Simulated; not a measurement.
A calculation on bcc Ta returned lattice constant a 3.339 Å, bulk modulus 186 GPa.

For reference: lattice constant a 3.299 Å (measured, static lattice: zero-point anharmonic expansion removed; as tabulated in Mejia-Rodriguez and Trickey (2018), arXiv:1807.09216); bulk modulus 198 GPa (measured, corrected for temperature and zero-point phonon effects, our sources range from 194 to 203; as tabulated in Levämäki et al. (2014), arXiv:1402.3671).

**Question.** Which level of theory produced these numbers?
A. Hartree–Fock
B. PBE0
C. RPBE
D. HSE06

**Answer.** C, RPBE

The others give: Hartree–Fock 3.395 Å, 227 GPa; HSE06 3.306 Å, 198 GPa; PBE0 3.310 Å (its energies scatter too much on a 14×14×14 k-mesh for a firm bulk modulus: fits of energy and of pressure give 185 and 189 GPa, with pressure derivatives of 2.7 and 4.8).

Unless a cell is named, each level is at its own relaxed cell (Hartree–Fock 19.56, HSE06 18.07, PBE0 18.14, RPBE 18.61 Å³/atom).

The program's density-functional and Hartree–Fock values are scalar-relativistic unless marked +SOC, with PAW data made under PBE.
